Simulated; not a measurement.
# PH₄ (doublet): one geometry, many settings at distance P1–H2 = 4.046 Å

Aim: run PH₄ (doublet) at one geometry under a spread of methods and options, and see what each costs and gives.

The runs use an electronic-structure code, Gaussian basis; the settings change from run to run.

15 further runs of the same task are left out: 11 that didn't finish, 4 set aside as unsound or not needed.

### 1 The geometry

The geometry derives from a PBE0/def2-TZVP stationary point (not a proven minimum). One bond is set to the value named and the two fragments are kept rigid.

5 atoms, charge 0, spin multiplicity 2.

Atoms are counted from 1 here; the program's logs count them from 0.

Bond lengths: P1–H3 1.410 Å, P1–H4 1.410 Å, P1–H5 1.519 Å. Angles: H3–P1–H4 99.8°, H3–P1–H5 92.8°, H4–P1–H5 92.8°.

### 2 CASCI(5,4)/6-31G

in.yaml

```yaml
crystal:
  periodic: [false, false, false]
  atoms:
    - {symbol: P, position_ang: [0.040073, 0.000000, 0.072547]}
    - {symbol: H, position_ang: [0.348897, 0.000000, -3.961650]}
    - {symbol: H, position_ang: [-0.868184, 1.078238, 0.072547]}
    - {symbol: H, position_ang: [-0.868184, -1.078238, 0.072547]}
    - {symbol: H, position_ang: [0.156023, 0.000000, 1.587215]}
basis:
  gaussian: {orbitals: 6-31G}
magnetization: {spin_polarized: false, initial_magnetization: 1}
correlation: {active_space: {window: {electrons: 5, orbitals: 4}, fixed_orbitals: true}}
output: {forces: true}
```

Command:

```sh
dft run in.yaml --threads 1 --pin off --events-out ev --progress --plain --max-ram 2393MiB
```

The log of the run:

```text
Functional definition: HF
  name "HF"
  cite "Fock, Z. Phys. 61, 126 (1930) doi:10.1007/BF01340294"
  parent pbe
  exchange = exact_x
  correlation = 0
269 factors; integrals over basis functions are off by at most 2.6e-4 eV
mean field evaluation 1: about -9329.9290 eV, gradient 9.8e0 eV
mean field evaluation 2: about -9329.9299 eV, gradient 9.7e0 eV
mean field evaluation 4: about -9330.5238 eV, gradient 1.1e0 eV
mean field evaluation 8: about -9330.5400 eV, gradient 1.0e-4 eV
mean field -9330.54002247 eV, -342.8910213585 hartree, gradient 1.4e-6 eV, S^2 0.750000; 0 other end points of the search recorded, 0 dependent functions left out
reference -9330.54002247 eV, -342.8910213585 hartree; 10, 9 occupied and 11, 12 virtual orbitals, 269 factors
state -9330.74063318 eV, -342.8983936662 hartree
the calculation of the forces begins
Total energy: -9330.74063318 eV, -342.8983936662 hartree
Atom 0 at     0.040073     0.000000     0.072547 Å, force     0.699513    -0.000000     1.180591 eV/Å
Atom 1 at     0.348897     0.000000    -3.961650 Å, force    -0.002014     0.000000    -0.002887 eV/Å
Atom 2 at    -0.868184     1.078238     0.072547 Å, force    -0.425554     0.007102    -0.184646 eV/Å
Atom 3 at    -0.868184    -1.078238     0.072547 Å, force    -0.425554    -0.007102    -0.184646 eV/Å
Atom 4 at     0.156023     0.000000     1.587215 Å, force     0.153609     0.000000    -0.808412 eV/Å
Dipole moment:    -0.244697    -0.000000     0.084949 e Å
```

Run time: 0.36 s. Hardware: 1 thread of Intel Xeon Platinum 8259CL at 2.50GHz, shared host.

From the report: 24 determinants; active occupations 2.00, 1.98, 1.00, 0.02.

### 3 CISD/def2-SVP

in.yaml, as its differences from that of step 2:

```diff
@@ -9,5 +9,5 @@
 basis:
-  gaussian: {orbitals: 6-31G}
+  gaussian: {orbitals: def2-SVP}
 magnetization: {spin_polarized: false, initial_magnetization: 1}
-correlation: {active_space: {window: {electrons: 5, orbitals: 4}, fixed_orbitals: true}}
-output: {forces: true}
+correlation: {active_space: {ras: {orbitals: [4, 1, 28], electrons: 9, max_holes: 2, max_particles: 2}, fixed_orbitals: true}}
+accuracy: high
```

Launched as before.

The log of the run:

```text
Functional definition: HF
  name "HF"
  cite "Fock, Z. Phys. 61, 126 (1930) doi:10.1007/BF01340294"
  parent pbe
  exchange = exact_x
  correlation = 0
737 factors; integrals over basis functions are off by at most 4.3e-9 eV
mean field evaluation 1: about -9328.8394 eV, gradient 1.0e1 eV
mean field evaluation 2: about -9328.8603 eV, gradient 1.0e1 eV
mean field evaluation 4: about -9329.6180 eV, gradient 1.5e0 eV
mean field evaluation 8: about -9329.6476 eV, gradient 2.6e-2 eV
mean field evaluation 16: about -9329.6476 eV, gradient 2.5e-8 eV
mean field -9329.64761534 eV, -342.8582260016 hartree, gradient 2.5e-8 eV, S^2 0.750000; 0 other end points of the search recorded, 0 dependent functions left out
reference -9329.64761534 eV, -342.8582260016 hartree; 10, 9 occupied and 28, 29 virtual orbitals, 737 factors
state -9333.82705459 eV, -343.0118175610 hartree
Total energy: -9333.82705459 eV, -343.0118175610 hartree
```

Run time: 2.1 s. Hardware: 1 thread of Intel Xeon Platinum 8259CL at 2.50GHz, shared host.

From the report: 17,024 determinants.

### 4 NEVPT2(5,4)/cc-pVDZ

in.yaml, as its differences from that of step 3:

```diff
@@ -9,5 +9,4 @@
 basis:
-  gaussian: {orbitals: def2-SVP}
+  gaussian: {orbitals: cc-pVDZ}
 magnetization: {spin_polarized: false, initial_magnetization: 1}
-correlation: {active_space: {ras: {orbitals: [4, 1, 28], electrons: 9, max_holes: 2, max_particles: 2}, fixed_orbitals: true}}
-accuracy: high
+correlation: {method: sc_nevpt2, electrons: outside_noble_gas, active_space: {window: {electrons: 5, orbitals: 4}, states: [{multiplicity: 2, weights: [1, 1, 0.5, 1]}, {multiplicity: 4, weights: [1]}]}}
```

The command is unchanged.

The log of the run (excerpt; [...] marks lines left out):

```text
Functional definition: HF
  name "HF"
  cite "Fock, Z. Phys. 61, 126 (1930) doi:10.1007/BF01340294"
  parent pbe
[...]
686 factors; integrals over basis functions are off by at most 2.2e-7 eV
[...]
mean field -9332.56180224 eV, -342.9653203948 hartree, gradient 2.5e-6 eV, S^2 0.750000; 0 other end points of the search recorded, 0 dependent functions left out
reference -9332.56180224 eV, -342.9653203948 hartree; 10, 9 occupied and 28, 29 virtual orbitals, 686 factors
state -9332.75062868 eV, -342.9722596385 hartree
state -9327.09659070 eV, -342.7644775751 hartree
state -9324.90427659 eV, -342.6839115177 hartree
state -9324.16268602 eV, -342.6566585669 hartree
state -9332.75062868 eV, -342.9722596385 hartree; corrected -9336.23980369 eV, -343.1004844548 hartree
state -9327.09659070 eV, -342.7644775751 hartree; corrected -9330.47886042 eV, -342.8887736949 hartree
state -9324.90427659 eV, -342.6839115177 hartree; corrected -9328.85741177 eV, -342.8291865559 hartree
state -9324.16268602 eV, -342.6566585669 hartree; corrected -9327.92279376 eV, -342.7948399774 hartree
state -9327.00754438 eV, -342.7612051830 hartree
state -9327.00754438 eV, -342.7612051830 hartree; corrected -9330.38201378 eV, -342.8852146464 hartree
Total energy: -9330.98937279 eV, -342.9075346781 hartree
```

Wall time 1.8 s (1 thread of Intel Xeon Platinum 8259CL at 2.50GHz, shared host).

From the report: 24 determinants; active occupations (of the averaged states) 1.76, 1.45, 1.05, 0.74.

### 5 CCSDT on ROHF/def2-mTZVP

in.yaml, as its differences from that of step 4:

```diff
@@ -9,4 +9,4 @@
 basis:
-  gaussian: {orbitals: cc-pVDZ}
+  gaussian: {orbitals: def2-mTZVP}
 magnetization: {spin_polarized: false, initial_magnetization: 1}
-correlation: {method: sc_nevpt2, electrons: outside_noble_gas, active_space: {window: {electrons: 5, orbitals: 4}, states: [{multiplicity: 2, weights: [1, 1, 0.5, 1]}, {multiplicity: 4, weights: [1]}]}}
+correlation: {method: ccsdt, electrons: valence}
```

Launched as before.

The log of the run (excerpt; [...] marks lines left out):

```text
Functional definition: HF
  name "HF"
  cite "Fock, Z. Phys. 61, 126 (1930) doi:10.1007/BF01340294"
  parent pbe
[...]
577 factors; integrals over basis functions are off by at most 1.9e-7 eV
[...]
mean field -9332.48070178 eV, -342.9623400077 hartree, gradient 7.3e-7 eV, S^2 0.750000; 0 other end points of the search recorded, 0 dependent functions left out
5 core orbitals not correlated: weight in the atoms' cores, before any rotation towards them, 1.000 or more for the frozen orbitals, at most 0.000 for the correlated occupied ones
reference -9332.48070178 eV, -342.9623400077 hartree; 5, 4 occupied and 24, 25 virtual orbitals, 577 factors
second order -2.94443608 eV of doubles, -0.00005779 eV of singles
cycle   1  -3.43983629 eV  change   -5.0e-1 eV  update   6.3e-2
[...]
cycle  15  -3.77897654 eV  change    3.8e-7 eV  update   2.8e-7
Total energy: -9336.25967831 eV, -343.1012148339 hartree
```

It took 3.5 s on 1 thread of Intel Xeon Platinum 8259CL at 2.50GHz, shared host.

From the report: correlation -3.7790 eV; T1 0.011; largest double amplitude 0.05.

### 6 CASCI(1,4)/6-31G

in.yaml, as its differences from that of step 5:

```diff
@@ -9,4 +9,5 @@
 basis:
-  gaussian: {orbitals: def2-mTZVP}
+  gaussian: {orbitals: 6-31G}
 magnetization: {spin_polarized: false, initial_magnetization: 1}
-correlation: {method: ccsdt, electrons: valence}
+correlation: {active_space: {window: {electrons: 1, orbitals: 4}, fixed_orbitals: true}}
+output: {forces: true}
```

The command is unchanged.

The log of the run (excerpt; [...] marks lines left out):

```text
Functional definition: HF
  name "HF"
  cite "Fock, Z. Phys. 61, 126 (1930) doi:10.1007/BF01340294"
  parent pbe
[...]
269 factors; integrals over basis functions are off by at most 2.6e-4 eV
[...]
mean field -9330.54002247 eV, -342.8910213585 hartree, gradient 1.4e-6 eV, S^2 0.750000; 0 other end points of the search recorded, 0 dependent functions left out
reference -9330.54002247 eV, -342.8910213585 hartree; 10, 9 occupied and 11, 12 virtual orbitals, 269 factors
state -9330.54002247 eV, -342.8910213585 hartree
[...]
Total energy: -9330.54002247 eV, -342.8910213585 hartree
Atom 0 at     0.040073     0.000000     0.072547 Å, force     0.707875    -0.000000     1.956415 eV/Å
Atom 1 at     0.348897     0.000000    -3.961650 Å, force    -0.000692     0.000000    -0.006230 eV/Å
Atom 2 at    -0.868184     1.078238     0.072547 Å, force    -0.424427     0.144040    -0.217445 eV/Å
Atom 3 at    -0.868184    -1.078238     0.072547 Å, force    -0.424427    -0.144040    -0.217445 eV/Å
Atom 4 at     0.156023     0.000000     1.587215 Å, force     0.141670     0.000000    -1.515294 eV/Å
Dipole moment:    -0.233725    -0.000000     0.106670 e Å
```

It took 0.42 s on 1 thread of Intel Xeon Platinum 8259CL at 2.50GHz, shared host.

From the report: 3 determinants; active occupations 1.00, 0.00, 0.00, 0.00. With so small a space the active step adds no correlation: the energy is the mean field's.

### 7 CASCI(3,9)/6-31G

in.yaml, as its differences from that of step 6:

```diff
@@ -9,5 +9,4 @@
 basis:
-  gaussian: {orbitals: 6-31G}
+  gaussian: {orbitals: 6-31G, point_charges: [{charge: -0.50, position_ang: [4.723, -0.743, -0.064]}]}
 magnetization: {spin_polarized: false, initial_magnetization: 1}
-correlation: {active_space: {window: {electrons: 1, orbitals: 4}, fixed_orbitals: true}}
-output: {forces: true}
+correlation: {active_space: {window: {electrons: 3, orbitals: 9}, fixed_orbitals: true}}
```

The command is unchanged.

The log of the run:

```text
Functional definition: HF
  name "HF"
  cite "Fock, Z. Phys. 61, 126 (1930) doi:10.1007/BF01340294"
  parent pbe
  exchange = exact_x
  correlation = 0
269 factors; integrals over basis functions are off by at most 2.6e-4 eV
mean field evaluation 1: about -9329.8469 eV, gradient 9.7e0 eV
mean field evaluation 2: about -9329.8479 eV, gradient 9.7e0 eV
mean field evaluation 4: about -9330.4304 eV, gradient 1.4e0 eV
mean field evaluation 8: about -9330.4558 eV, gradient 9.9e-5 eV
mean field -9330.45581278 eV, -342.8879267097 hartree, gradient 1.5e-6 eV, S^2 0.750000; 0 other end points of the search recorded, 0 dependent functions left out
reference -9330.45581278 eV, -342.8879267097 hartree; 10, 9 occupied and 11, 12 virtual orbitals, 269 factors
state -9330.67248584 eV, -342.8958892978 hartree
Total energy: -9330.67248584 eV, -342.8958892978 hartree
```

Wall time 0.27 s (1 thread of Intel Xeon Platinum 8259CL at 2.50GHz, shared host).

From the report: 324 determinants; active occupations 1.98, 1.00, 0.01, 0.01, 0.01, 0.00, 0.00, 0.00, 0.00.

### 8 CCSD(T)/6-31G*

in.yaml

```yaml
crystal:
  periodic: [false, false, false]
  atoms:
    - {symbol: P, position_ang: [0.040073, 0.000000, 0.072547]}
    - {symbol: H, position_ang: [0.348897, 0.000000, -3.961650]}
    - {symbol: H, position_ang: [-0.868184, 1.078238, 0.072547]}
    - {symbol: H, position_ang: [-0.868184, -1.078238, 0.072547]}
    - {symbol: H, position_ang: [0.156023, 0.000000, 1.587215]}
basis:
  gaussian: {orbitals: "6-31G*"}
magnetization: {spin_polarized: true, initial_magnetization: 1}
hamiltonian: {xc: {name: PBE}}
correlation: {method: ccsd_t, electrons: all, diis_vectors: 1}
```

Same command.

The log of the run (excerpt; [...] marks lines left out):

```text
Functional definition: PBE
  name "PBE"
  cite "Perdew, Burke & Ernzerhof, Phys. Rev. Lett. 77, 3865 (1996) doi:10.1103/PhysRevLett.77.3865"
  parent pbe
[...]
294 factors; integrals over basis functions are off by at most 1.0e-3 eV
[...]
mean field -9345.51199629 eV, -343.4412312480 hartree, gradient 4.7e-6 eV, S^2 0.750003; 0 other end points of the search recorded, 0 dependent functions left out
reference -9331.60641573 eV, -342.9302105879 hartree; 10, 9 occupied and 17, 18 virtual orbitals, 294 factors
second order -3.30569803 eV of doubles, -0.22879318 eV of singles
cycle   1  -3.93679966 eV  change   -4.1e-1 eV  update   5.1e-2
[...]
cycle   9  -4.12458983 eV  change    1.2e-5 eV  update   1.0e-5
perturbative correction -0.09331901 eV, -0.0034294102 hartree
Total energy: -9335.82432456 eV, -343.0852158786 hartree
```

It took 1.6 s on 1 thread of Intel Xeon Platinum 8259CL at 2.50GHz, shared host.

From the report: ⟨S²⟩ of the determinant 0.750 (pure doublet: 0.75); correlation -4.2179 eV; T1 0.009; largest double amplitude 0.05. The orbitals are Kohn-Sham ones, so correlation energy and T1 don't compare with those on Hartree-Fock orbitals.

### 9 BCCD(T) on ROHF/6-31G

in.yaml, as its differences from that of step 8:

```diff
@@ -9,5 +9,6 @@
 basis:
-  gaussian: {orbitals: "6-31G*"}
-magnetization: {spin_polarized: true, initial_magnetization: 1}
-hamiltonian: {xc: {name: PBE}}
-correlation: {method: ccsd_t, electrons: all, diis_vectors: 1}
+  gaussian: {orbitals: 6-31G}
+magnetization: {spin_polarized: false, initial_magnetization: 1}
+correlation: {method: bccd_t, electrons: outside_noble_gas}
+scf: {omitted_lower_state_checks: [cluster_reference]}
+output: {forces: true}
```

The command is unchanged.

The log of the run (excerpt; [...] marks lines left out):

```text
Functional definition: HF
  name "HF"
  cite "Fock, Z. Phys. 61, 126 (1930) doi:10.1007/BF01340294"
  parent pbe
[...]
269 factors; integrals over basis functions are off by at most 2.6e-4 eV
[...]
mean field -9330.54002247 eV, -342.8910213585 hartree, gradient 1.4e-6 eV, S^2 0.750000; 0 other end points of the search recorded, 0 dependent functions left out
5 core orbitals not correlated: weight in the atoms' cores, before any rotation towards them, 1.000 or more for the frozen orbitals, at most 0.000 for the correlated occupied ones
reference -9330.54002247 eV, -342.8910213585 hartree; 5, 4 occupied and 11, 12 virtual orbitals, 269 factors
second order -1.76210755 eV of doubles, -0.00003514 eV of singles
cycle   1  -2.16650398 eV  change   -4.0e-1 eV  update   5.1e-2
[...]
cycle   9  -2.35775189 eV  change    6.7e-6 eV  update   9.3e-6
perturbative correction -0.02237830 eV, -0.0008223873 hartree
[...]
Total energy: -9332.92015266 eV, -342.9784895298 hartree
Atom 0 at     0.040073     0.000000     0.072547 Å, force     1.485060     0.000000     1.175833 eV/Å
Atom 1 at     0.348897     0.000000    -3.961650 Å, force    -0.000783    -0.000000    -0.004463 eV/Å
Atom 2 at    -0.868184     1.078238     0.072547 Å, force    -0.795943     0.605372    -0.148088 eV/Å
Atom 3 at    -0.868184    -1.078238     0.072547 Å, force    -0.795943    -0.605372    -0.148088 eV/Å
Atom 4 at     0.156023     0.000000     1.587215 Å, force     0.107608     0.000000    -0.875192 eV/Å
Dipole moment:    -0.248509    -0.000000     0.124534 e Å
Checks for a lower state left out: cluster_reference
```

It took 0.88 s on 1 thread of Intel Xeon Platinum 8259CL at 2.50GHz, shared host.

From the report: correlation -2.3801 eV; largest double amplitude 0.07.

### 10 BCCD/def2-SVPD

in.yaml, as its differences from that of step 9:

```diff
@@ -9,6 +9,6 @@
 basis:
-  gaussian: {orbitals: 6-31G}
+  gaussian: {orbitals: def2-SVPD}
 magnetization: {spin_polarized: false, initial_magnetization: 1}
-correlation: {method: bccd_t, electrons: outside_noble_gas}
-scf: {omitted_lower_state_checks: [cluster_reference]}
-output: {forces: true}
+hamiltonian: {xc: {name: PBE}}
+correlation: {method: bccd, electrons: outside_noble_gas, diis_vectors: 1}
+scf: {lower_state_search: light}
```

The command is unchanged.

The log of the run (excerpt; [...] marks lines left out):

```text
Functional definition: PBE
  name "PBE"
  cite "Perdew, Burke & Ernzerhof, Phys. Rev. Lett. 77, 3865 (1996) doi:10.1103/PhysRevLett.77.3865"
  parent pbe
[...]
535 factors; integrals over basis functions are off by at most 1.0e-3 eV
[...]
mean field -9343.31800550 eV, -343.3606035739 hartree, gradient 7.0e-6 eV, S^2 0.750000; 0 other end points of the search recorded, 0 dependent functions left out
5 core orbitals not correlated: weight in the atoms' cores, before any rotation towards them, 1.000 or more for the frozen orbitals, at most 0.000 for the correlated occupied ones
reference -9329.40033778 eV, -342.8491387187 hartree; 5, 4 occupied and 46, 47 virtual orbitals, 535 factors
second order -4.06945885 eV of doubles, -0.18167764 eV of singles
cycle   1  -4.73269840 eV  change   -4.9e-1 eV  update   5.2e-2
[...]
cycle  10  -4.91824528 eV  change   -6.3e-6 eV  update   1.1e-5
Total energy: -9334.31858305 eV, -343.0298808988 hartree
```

Wall time 3.5 s (1 thread of Intel Xeon Platinum 8259CL at 2.50GHz, shared host).

From the report: correlation -4.9182 eV; largest double amplitude 0.04.

### 11 All runs side by side

Where basis and cores are those of an earlier FCI/6-31G run (-9332.9279 eV), and the state is the same kind, the miss against it is given.

| level | correlated | functions | energy (eV) | from FCI (meV) | time |
| --- | --- | --- | --- | --- | --- |
| CASCI(5,4)/6-31G |  | 21 | -9330.7406 | 2187.3 | 0.36 s |
| CISD/def2-SVP | outside noble gas | 38 | -9333.8271 |  | 2.1 s |
| NEVPT2(5,4)/cc-pVDZ (mean of several states) | outside noble gas | 38 | -9330.9894 |  | 1.8 s |
| CCSDT on ROHF/def2-mTZVP | valence | 34 | -9336.2597 |  | 3.5 s |
| CASCI(1,4)/6-31G |  | 21 | -9330.5400 | 2387.9 | 0.42 s |
| CASCI(3,9)/6-31G (beside a point charge) |  | 21 | -9330.6725 |  | 0.27 s |
| CCSD(T)/6-31G* (on PBE orbitals) | all | 27 | -9335.8243 |  | 1.6 s |
| BCCD(T) on ROHF/6-31G | outside noble gas | 21 | -9332.9202 | 7.7 | 0.88 s |
| BCCD/def2-SVPD (on PBE orbitals) | outside noble gas | 56 | -9334.3186 |  | 3.5 s |

### 12 Outcome

```
quantity                                             value
    runs                                                 9
quickest  CASCI(3,9)/6-31G (beside a point charge), 0.27 s
 slowest                   CCSDT on ROHF/def2-mTZVP, 3.5 s
```

What this shows: Total energies in different bases, with other cores or another treatment of relativity can't be set against each other. CCSDT on ROHF/def2-mTZVP took 13 times as long as CASCI(3,9)/6-31G (beside a point charge); the jobs differ in more than the method. Hartree-Fock, CASSCF and CASCI lack dynamic correlation by design.
